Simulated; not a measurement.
# AlO− (triplet): PBE, r2SCAN, PBE0, B3LYP, wB97M-V, B2PLYP, RPA-PBE over vertical spin and charge gaps, aug-cc-pVTZ

Aim: run AlO− (triplet) with these functionals over vertical spin and charge gaps, and hold them against the top wave-function level at the same points.

Method: aug-cc-pVTZ, all electrons in the functionals, frozen cores in the correlation of double hybrids and RPA; program: unnamed code, Gaussian basis.

The runs, in order: PBE, r2SCAN, PBE0, B3LYP, wB97M-V, B2PLYP, RPA-PBE, at charge -1, triplet; charge -1, singlet; charge -1, quintet; charge 0, doublet; charge 0, quartet (not every functional at every point).

12 further runs of the same task are left out: 8 for a known fault of the program, 4 set aside as unsound or not needed.

**1. The geometry**

The geometry is a PBE0/def2-TZVPD stationary point (not a proven minimum).

2 atoms, charge -1, spin multiplicity 3.

Atoms are counted from 1 here; the program's logs count them from 0.

Bond lengths: Al1–O2 1.657 Å.

As a file:

```xyz
2
AlO
Al    0.0000    0.0000    0.0000
O     0.0000    0.0000    1.6569
```

No dispersion term is added; wB97M-V holds VV10 nonlocal correlation. B3LYP takes the VWN-RPA correlation.

The geometry shown and the zero of energy belong to the point charge -1, triplet. The yardstick, UCCSD(T), and other wave-function levels (R restricted, U unrestricted, valence and pair active spaces) come from earlier runs.

**2. PBE, charge -1, triplet**

File in.yaml:

```yaml
crystal:
  periodic: [false, false, false]
  atoms:
    - {symbol: Al, position_ang: [0.000000, 0.000000, 0.000000]}
    - {symbol: O, position_ang: [0.000000, 0.000000, 1.656900]}
basis:
  gaussian: {orbitals: aug-cc-pVTZ}
total_charge: -1
magnetization: {spin_polarized: true, initial_magnetization: 2}
hamiltonian: {xc: {name: PBE}}
output: {orbitals: {seedname: orbitals}}
```

Run with:

```
dft run in.yaml --threads 2 --pin off --events-out ev --progress --plain --max-ram 24576MiB --backend cuda --devices 0, --max-vram 18GiB
```

Standard output, cut to the lines that bear on the results:

```text
Functional definition: PBE
  name "PBE"
  cite "Perdew, Burke & Ernzerhof, Phys. Rev. Lett. 77, 3865 (1996) doi:10.1103/PhysRevLett.77.3865"
  parent pbe
[...]
571 factors; their error is unknown
[...]
mean field -8638.30276445 eV, -317.4517713416 hartree, gradient 1.2e-5 eV, S^2 2.004714; 12 other end points of the search recorded, 0 dependent functions left out
reference -8638.30280581 eV, -317.4517728616 hartree; 12, 10 occupied and 84, 86 virtual orbitals, 571 factors
Total energy: -8638.30280581 eV, -317.4517728616 hartree
```

It took 23 s on 1 × H100 (card shared with other runs) with 2 threads of AMD EPYC 7R13, shared host; peak host memory 0.76 GiB.

From the report: ⟨S²⟩ of the determinant 2.005 (pure triplet: 2.00).

**3. PBE, charge -1, singlet**

Edit in.yaml of step 2 so:

```diff
@@ -8,3 +8,2 @@
 total_charge: -1
-magnetization: {spin_polarized: true, initial_magnetization: 2}
 hamiltonian: {xc: {name: PBE}}
```

Run with:

```
dft run in.yaml --threads 1 --pin off --events-out ev --progress --plain --max-ram 4096MiB --backend cpu
```

Standard output, cut to the lines that bear on the results:

```text
Functional definition: PBE
  name "PBE"
  cite "Perdew, Burke & Ernzerhof, Phys. Rev. Lett. 77, 3865 (1996) doi:10.1103/PhysRevLett.77.3865"
  parent pbe
[...]
571 factors; their error is unknown
[...]
mean field -8640.53232197 eV, -317.5337060691 hartree, gradient 1.5e-5 eV, S^2 0.000000; 0 other end points of the search recorded, 0 dependent functions left out
reference -8640.53236236 eV, -317.5337075535 hartree; 11, 11 occupied and 85, 85 virtual orbitals, 571 factors
Total energy: -8640.53236236 eV, -317.5337075535 hartree
```

Run time: 0.8 s. Hardware: 1 thread of AMD EPYC 7R13, shared host.

From charge -1, triplet: -215.1 kJ/mol.

**4. PBE, charge -1, quintet**

Edit in.yaml of step 3 so:

```diff
@@ -8,2 +8,3 @@
 total_charge: -1
+magnetization: {spin_polarized: true, initial_magnetization: 4}
 hamiltonian: {xc: {name: PBE}}
```

Run with:

```
dft run in.yaml --threads 2 --pin off --events-out ev --progress --plain --max-ram 24576MiB --backend cuda --devices 0, --max-vram 18GiB
```

Standard output, cut to the lines that bear on the results:

```text
Functional definition: PBE
  name "PBE"
  cite "Perdew, Burke & Ernzerhof, Phys. Rev. Lett. 77, 3865 (1996) doi:10.1103/PhysRevLett.77.3865"
  parent pbe
[...]
571 factors; their error is unknown
[...]
mean field -8634.69844558 eV, -317.3193150661 hartree, gradient 1.7e-5 eV, S^2 6.002689; 10 other end points of the search recorded, 0 dependent functions left out
reference -8634.69848373 eV, -317.3193164683 hartree; 13, 9 occupied and 83, 87 virtual orbitals, 571 factors
Total energy: -8634.69848373 eV, -317.3193164683 hartree
```

Wall time 20 s (1 × H100 (card shared with other runs) with 2 threads of AMD EPYC 7R13, shared host); peak host memory 0.77 GiB.

From the report: ⟨S²⟩ of the determinant 6.003 (pure quintet: 6.00).

From charge -1, triplet: +347.8 kJ/mol.

**5. PBE, charge 0, quartet**

Edit in.yaml of step 4 so:

```diff
@@ -7,4 +7,3 @@
   gaussian: {orbitals: aug-cc-pVTZ}
-total_charge: -1
-magnetization: {spin_polarized: true, initial_magnetization: 4}
+magnetization: {spin_polarized: true, initial_magnetization: 3}
 hamiltonian: {xc: {name: PBE}}
```

Launched as before.

Standard output, cut to the lines that bear on the results:

```text
Functional definition: PBE
  name "PBE"
  cite "Perdew, Burke & Ernzerhof, Phys. Rev. Lett. 77, 3865 (1996) doi:10.1103/PhysRevLett.77.3865"
  parent pbe
[...]
571 factors; their error is unknown
[...]
mean field -8634.17318477 eV, -317.3000120877 hartree, gradient 1.4e-5 eV, S^2 3.752776; 7 other end points of the search recorded, 0 dependent functions left out
reference -8634.17324922 eV, -317.3000144561 hartree; 12, 9 occupied and 84, 87 virtual orbitals, 571 factors
Total energy: -8634.17324922 eV, -317.3000144561 hartree
```

It took 17 s on 1 × H100 (card shared with other runs) with 2 threads of AMD EPYC 7R13, shared host; peak host memory 0.77 GiB.

From the report: ⟨S²⟩ of the determinant 3.753 (pure quartet: 3.75).

From charge -1, triplet: +398.4 kJ/mol.

**6. r2SCAN, charge -1, triplet**

File in.yaml:

```yaml
crystal:
  periodic: [false, false, false]
  atoms:
    - {symbol: Al, position_ang: [0.000000, 0.000000, 0.000000]}
    - {symbol: O, position_ang: [0.000000, 0.000000, 1.656900]}
basis:
  gaussian: {orbitals: aug-cc-pVTZ}
total_charge: -1
magnetization: {spin_polarized: true, initial_magnetization: 2}
hamiltonian: {xc: {name: r2SCAN}}
output: {forces: true}
```

Launched as before.

Standard output, cut to the lines that bear on the results:

```text
Functional definition: r2SCAN
  name "r2SCAN"
  cite "Furness, Kaplan, Ning, Perdew & Sun, J. Phys. Chem. Lett. 11, 8208 (2020) doi:10.1021/acs.jpclett.0c02405"
  cite "Furness, Kaplan, Ning, Perdew & Sun, J. Phys. Chem. Lett. 11, 9248 (2020) doi:10.1021/acs.jpclett.0c03077"
  parent r2scan
[...]
571 factors; their error is unknown
[...]
mean field -8642.24382913 eV, -317.5966027973 hartree, gradient 1.4e-5 eV, S^2 2.010629; 12 other end points of the search recorded, 0 dependent functions left out
[...]
reference -8642.24391418 eV, -317.5966059226 hartree; 12, 10 occupied and 84, 86 virtual orbitals, 571 factors
Total energy: -8642.24391418 eV, -317.5966059226 hartree
Atom 0 at     0.000000     0.000000     0.000000 Å, force     0.000000    -0.000000    -0.019026 eV/Å
Atom 1 at     0.000000     0.000000     1.656900 Å, force    -0.000000     0.000000     0.019026 eV/Å
Dipole moment:     0.000000    -0.000000     0.110897 e Å
```

It took 18 s on 1 × H100 (card shared with other runs) with 2 threads of AMD EPYC 7R13, shared host; peak host memory 0.79 GiB.

From the report: ⟨S²⟩ of the determinant 2.011 (pure triplet: 2.00).

**7. r2SCAN, charge -1, singlet**

Edit in.yaml of step 6 so:

```diff
@@ -8,3 +8,2 @@
 total_charge: -1
-magnetization: {spin_polarized: true, initial_magnetization: 2}
 hamiltonian: {xc: {name: r2SCAN}}
```

Run with:

```
dft run in.yaml --threads 1 --pin off --events-out ev --progress --plain --max-ram 4096MiB --backend cpu
```

Standard output, cut to the lines that bear on the results:

```text
Functional definition: r2SCAN
  name "r2SCAN"
  cite "Furness, Kaplan, Ning, Perdew & Sun, J. Phys. Chem. Lett. 11, 8208 (2020) doi:10.1021/acs.jpclett.0c02405"
  cite "Furness, Kaplan, Ning, Perdew & Sun, J. Phys. Chem. Lett. 11, 9248 (2020) doi:10.1021/acs.jpclett.0c03077"
  parent r2scan
[...]
571 factors; their error is unknown
[...]
mean field -8644.42762928 eV, -317.6768559725 hartree, gradient 5.8e-5 eV, S^2 0.000000; 0 other end points of the search recorded, 0 dependent functions left out
[...]
reference -8644.42764257 eV, -317.6768564611 hartree; 11, 11 occupied and 85, 85 virtual orbitals, 571 factors
Total energy: -8644.42764257 eV, -317.6768564611 hartree
Atom 0 at     0.000000     0.000000     0.000000 Å, force     0.000000    -0.000000     0.241992 eV/Å
Atom 1 at     0.000000     0.000000     1.656900 Å, force    -0.000000     0.000000    -0.241992 eV/Å
Dipole moment:     0.000000     0.000000    -0.199926 e Å
```

Wall time 1.7 s (1 thread of AMD EPYC 7R13, shared host).

From charge -1, triplet: -210.7 kJ/mol.

**8. r2SCAN, charge -1, quintet**

Edit in.yaml of step 7 so:

```diff
@@ -8,2 +8,3 @@
 total_charge: -1
+magnetization: {spin_polarized: true, initial_magnetization: 4}
 hamiltonian: {xc: {name: r2SCAN}}
```

Run with:

```
dft run in.yaml --threads 2 --pin off --events-out ev --progress --plain --max-ram 24576MiB --backend cuda --devices 0, --max-vram 18GiB
```

Standard output, cut to the lines that bear on the results:

```text
Functional definition: r2SCAN
  name "r2SCAN"
  cite "Furness, Kaplan, Ning, Perdew & Sun, J. Phys. Chem. Lett. 11, 8208 (2020) doi:10.1021/acs.jpclett.0c02405"
  cite "Furness, Kaplan, Ning, Perdew & Sun, J. Phys. Chem. Lett. 11, 9248 (2020) doi:10.1021/acs.jpclett.0c03077"
  parent r2scan
[...]
571 factors; their error is unknown
[...]
mean field -8639.09054568 eV, -317.4807217677 hartree, gradient 2.7e-5 eV, S^2 6.005637; 7 other end points of the search recorded, 0 dependent functions left out
[...]
reference -8639.09062475 eV, -317.4807246735 hartree; 13, 9 occupied and 83, 87 virtual orbitals, 571 factors
Total energy: -8639.09062475 eV, -317.4807246735 hartree
Atom 0 at     0.000000     0.000000     0.000000 Å, force     0.000000    -0.000000    -4.506189 eV/Å
Atom 1 at     0.000000     0.000000     1.656900 Å, force    -0.000000     0.000000     4.506189 eV/Å
Dipole moment:    -0.000000    -0.000000     0.672866 e Å
```

It took 18 s on 1 × H100 (card shared with other runs) with 2 threads of AMD EPYC 7R13, shared host; peak host memory 0.79 GiB.

From the report: ⟨S²⟩ of the determinant 6.006 (pure quintet: 6.00).

From charge -1, triplet: +304.2 kJ/mol.

**9. r2SCAN, charge 0, quartet**

File in.yaml:

```yaml
crystal:
  periodic: [false, false, false]
  atoms:
    - {symbol: Al, position_ang: [0.000000, 0.000000, 0.000000]}
    - {symbol: O, position_ang: [0.000000, 0.000000, 1.656900]}
basis:
  gaussian: {orbitals: aug-cc-pVTZ}
magnetization: {spin_polarized: true, initial_magnetization: 3}
hamiltonian: {xc: {name: r2SCAN}}
```

Launched as before.

Standard output, cut to the lines that bear on the results:

```text
Functional definition: r2SCAN
  name "r2SCAN"
  cite "Furness, Kaplan, Ning, Perdew & Sun, J. Phys. Chem. Lett. 11, 8208 (2020) doi:10.1021/acs.jpclett.0c02405"
  cite "Furness, Kaplan, Ning, Perdew & Sun, J. Phys. Chem. Lett. 11, 9248 (2020) doi:10.1021/acs.jpclett.0c03077"
  parent r2scan
[...]
571 factors; their error is unknown
[...]
mean field -8638.51171826 eV, -317.4594502524 hartree, gradient 7.1e-6 eV, S^2 3.755376; 6 other end points of the search recorded, 0 dependent functions left out
reference -8638.51174254 eV, -317.4594511448 hartree; 12, 9 occupied and 84, 87 virtual orbitals, 571 factors
Total energy: -8638.51174254 eV, -317.4594511448 hartree
```

Wall time 19 s (1 × H100 (card shared with other runs) with 2 threads of AMD EPYC 7R13, shared host); peak host memory 0.79 GiB.

From the report: ⟨S²⟩ of the determinant 3.755 (pure quartet: 3.75).

From charge -1, triplet: +360.1 kJ/mol.

**10. PBE0, charge -1, triplet**

File in.yaml:

```yaml
crystal:
  periodic: [false, false, false]
  atoms:
    - {symbol: Al, position_ang: [0.000000, 0.000000, 0.000000]}
    - {symbol: O, position_ang: [0.000000, 0.000000, 1.656900]}
basis:
  gaussian: {orbitals: aug-cc-pVTZ}
total_charge: -1
magnetization: {spin_polarized: true, initial_magnetization: 2}
hamiltonian: {xc: {name: PBE0}}
output: {forces: true, orbitals: {seedname: orbitals}}
```

The command is unchanged.

Standard output, cut to the lines that bear on the results:

```text
Functional definition: PBE0
  name "PBE0"
  cite "Adamo & Barone, J. Chem. Phys. 110, 6158 (1999) doi:10.1063/1.478522"
  cite "Perdew, Burke & Ernzerhof, Phys. Rev. Lett. 77, 3865 (1996) doi:10.1103/PhysRevLett.77.3865"
  parent pbe
[...]
574 factors; their error is unknown
[...]
mean field -8638.48309131 eV, -317.4583982316 hartree, gradient 2.2e-5 eV, S^2 2.009458; 8 other end points of the search recorded, 0 dependent functions left out
[...]
reference -8638.48312502 eV, -317.4583994702 hartree; 12, 10 occupied and 84, 86 virtual orbitals, 574 factors
Total energy: -8638.48312502 eV, -317.4583994702 hartree
Atom 0 at     0.000000     0.000000     0.000000 Å, force     0.000000    -0.000000     0.053230 eV/Å
Atom 1 at     0.000000     0.000000     1.656900 Å, force    -0.000000     0.000000    -0.053230 eV/Å
Dipole moment:    -0.000000     0.000000     0.117210 e Å
```

It took 16 s on 1 × H100 (card shared with other runs) with 2 threads of AMD EPYC 7R13, shared host; peak host memory 0.79 GiB.

From the report: ⟨S²⟩ of the determinant 2.009 (pure triplet: 2.00).

**11. PBE0, charge -1, singlet**

Edit in.yaml of step 10 so:

```diff
@@ -8,3 +8,2 @@
 total_charge: -1
-magnetization: {spin_polarized: true, initial_magnetization: 2}
 hamiltonian: {xc: {name: PBE0}}
```

Run with:

```
dft run in.yaml --threads 1 --pin off --events-out ev --progress --plain --max-ram 4096MiB --backend cpu
```

Standard output, cut to the lines that bear on the results:

```text
Functional definition: PBE0
  name "PBE0"
  cite "Adamo & Barone, J. Chem. Phys. 110, 6158 (1999) doi:10.1063/1.478522"
  cite "Perdew, Burke & Ernzerhof, Phys. Rev. Lett. 77, 3865 (1996) doi:10.1103/PhysRevLett.77.3865"
  parent pbe
[...]
574 factors; their error is unknown
[...]
mean field -8640.75936093 eV, -317.5420495973 hartree, gradient 4.9e-5 eV, S^2 0.000000; 0 other end points of the search recorded, 0 dependent functions left out
[...]
reference -8640.75938919 eV, -317.5420506357 hartree; 11, 11 occupied and 85, 85 virtual orbitals, 574 factors
Total energy: -8640.75938919 eV, -317.5420506357 hartree
Atom 0 at     0.000000     0.000000     0.000000 Å, force     0.000000    -0.000000     0.440771 eV/Å
Atom 1 at     0.000000     0.000000     1.656900 Å, force    -0.000000     0.000000    -0.440771 eV/Å
Dipole moment:     0.000000     0.000000    -0.263735 e Å
```

Run time: 1.1 s. Hardware: 1 thread of AMD EPYC 7R13, shared host.

From charge -1, triplet: -219.6 kJ/mol.

The fields below are evaluated on a grid from the run's orbitals.

Frontier orbitals at PBE0/aug-cc-pVTZ, with the share of their density that lies nearest to each atom:

| orbital | energy (eV) | lies on |
| --- | --- | --- |
| HOMO | -0.65 | Al1 68 %; O2 32 % |
| LUMO | 3.02 | Al1 79 %; O2 21 % |

ELF in a plane through or near 2 of the atoms.

Values, 10 rows by 14 columns:
```
0.01 0.05 0.21 0.32 0.31 0.21 0.10 0.05 0.03 0.01 0.01 0.00 0.00 0.00
0.12 0.46 0.81 0.87 0.81 0.58 0.27 0.16 0.15 0.12 0.07 0.03 0.00 0.00
0.41 0.83 0.96 0.97 0.93 0.70 0.36 0.33 0.32 0.28 0.21 0.10 0.01 0.00
0.80 0.97 0.99 0.99 0.73 0.24 0.22 0.57 0.65 0.66 0.52 0.30 0.06 0.01
0.93 0.99 0.99 0.96 0.19 0.77 0.30 0.75 0.76 0.83 0.79 0.51 0.13 0.02
0.94 0.99 0.99 0.93 0.36 0.61 0.72 0.76 0.37 0.63 0.83 0.56 0.15 0.02
0.89 0.99 0.99 0.98 0.25 0.15 0.08 0.69 0.79 0.80 0.69 0.41 0.10 0.01
0.64 0.93 0.99 0.99 0.92 0.62 0.36 0.45 0.47 0.45 0.34 0.19 0.03 0.00
0.29 0.73 0.94 0.96 0.90 0.67 0.34 0.27 0.25 0.22 0.15 0.07 0.01 0.00
0.03 0.18 0.53 0.66 0.60 0.41 0.19 0.09 0.07 0.05 0.02 0.01 0.00 0.00
```
The map spans 6.9 Å across and 5.2 Å up, centred on the molecule. Atoms in the plane (x, y in Å): Al1 (-0.8, 0.0), O2 (0.8, 0.0).

On the surface of density 0.002 e/bohr³ the electrostatic potential runs from -6.94 V near O2 to -4.23 V near Al1.

**12. PBE0, charge -1, quintet**

Edit in.yaml of step 11 so:

```diff
@@ -8,2 +8,3 @@
 total_charge: -1
+magnetization: {spin_polarized: true, initial_magnetization: 4}
 hamiltonian: {xc: {name: PBE0}}
```

Run with:

```
dft run in.yaml --threads 2 --pin off --events-out ev --progress --plain --max-ram 24576MiB --backend cuda --devices 0, --max-vram 18GiB
```

Standard output, cut to the lines that bear on the results:

```text
Functional definition: PBE0
  name "PBE0"
  cite "Adamo & Barone, J. Chem. Phys. 110, 6158 (1999) doi:10.1063/1.478522"
  cite "Perdew, Burke & Ernzerhof, Phys. Rev. Lett. 77, 3865 (1996) doi:10.1103/PhysRevLett.77.3865"
  parent pbe
[...]
574 factors; their error is unknown
[...]
mean field -8635.36661849 eV, -317.3438699679 hartree, gradient 3.3e-5 eV, S^2 6.003807; 8 other end points of the search recorded, 0 dependent functions left out
[...]
reference -8635.36664794 eV, -317.3438710500 hartree; 13, 9 occupied and 83, 87 virtual orbitals, 574 factors
Total energy: -8635.36664794 eV, -317.3438710500 hartree
Atom 0 at     0.000000     0.000000     0.000000 Å, force     0.000000     0.000000    -4.445644 eV/Å
Atom 1 at     0.000000     0.000000     1.656900 Å, force    -0.000000     0.000000     4.445644 eV/Å
Dipole moment:    -0.000000    -0.000000     0.680189 e Å
```

Wall time 18 s (1 × H100 (card shared with other runs) with 2 threads of AMD EPYC 7R13, shared host); peak host memory 0.79 GiB.

From the report: ⟨S²⟩ of the determinant 6.004 (pure quintet: 6.00).

From charge -1, triplet: +300.7 kJ/mol.

[end of part 1 of 3]
